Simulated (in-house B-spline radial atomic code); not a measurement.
# Ne: a scan of exact exchange under G0W0

How do the highest level of Ne and its G0W0 correction move as exact exchange is mixed into PBE?

Method: RPA, second order, AC-SOSEX and G0W0 (contour deformation) on a non-relativistic mean field, all electrons; no spin-orbit coupling, Breit or QED terms. Code: an in-house B-spline radial atomic code, version 1.

## (1) The system

- element: neon (Z = 10)
- charge: 0
- electrons: 10
- configuration: [He] 2s2 2p6
- Hamiltonian: non-relativistic, point nucleus
- shares of exact exchange: 0.00, 0.10, 0.20, 0.30, 0.40, 0.50, 0.60, 0.70, 0.80, 0.90, 1.00

The outer shells:

Ne
```
[He] core
2s [↑↓]
2p [↑↓][↑↓][↑↓]
```

## (2) The run with 0 % exact exchange

Settings of the run:

```ini
Z = 10
electrons = 10.0
configuration = [He] 2s2 2p6
hamiltonian = nr
method = pbeh
lmax = 9
exact_exchange_fraction = 0.0
spin_polarised = False
box_radius = 40.0
intervals = 51
```

Launch:

```bash
> python run_gw.py task.json out
```

The settings of every run stand in task.json; they run in order.

After this run come: The run with 10 % exact exchange; The run with 20 % exact exchange; The run with 30 % exact exchange; The run with 40 % exact exchange; The run with 50 % exact exchange; The run with 60 % exact exchange; The run with 70 % exact exchange; The run with 80 % exact exchange; The run with 90 % exact exchange; The run with 100 % exact exchange.

Q: Predict the outcome of this session. Wanted: highest level, mean field; highest level, G0W0; RPA correlation energy; RPA+SOSEX.

The runs gave:

```
                                       quantity                                                          value
highest level, mean field (range over the runs)                                            -24.22 to -13.35 eV
      highest level, G0W0 (range over the runs)                                            -21.78 to -20.58 eV
                         RPA correlation energy                                     -0.6072 to -0.5168 hartree
                                      RPA+SOSEX                                     -0.3811 to -0.3236 hartree
          measured ionisation energy (2p shell)  21.565 eV (NIST Atomic Spectra Database, ionization energies)
            G0W0 removal energy less that value                                            -0.982 to +0.215 eV
```

**Reading.** Across the starts the mean-field level varies by 10.9 eV and the G0W0 level by 1.2 eV (11 % as much). Without exact exchange the level is bound too weakly, and G0W0 lowers it by 7.2 eV. The correction changes sign near 77 % exact exchange, where the start's level already equals its G0W0 level. The RPA energy is largest in size at 0 % exact exchange and smallest at 100 % exact exchange, 15 % apart; over the runs it loosely follows the gap of the start, as smaller excitation energies give more correlation. Against the measured ionisation energy, 21.565 eV, G0W0 is nearest at 50 % exact exchange (-0.041 eV) and farthest at 0 % exact exchange (-0.98 eV).

**Sources of the measured values.**

NIST Atomic Spectra Database, ionization energies reports: ionisation energy of Ne 21.5645 eV.

Cost: 11 timed runs behind this took 0.5 s of wall time each, on one thread (processor not recorded).
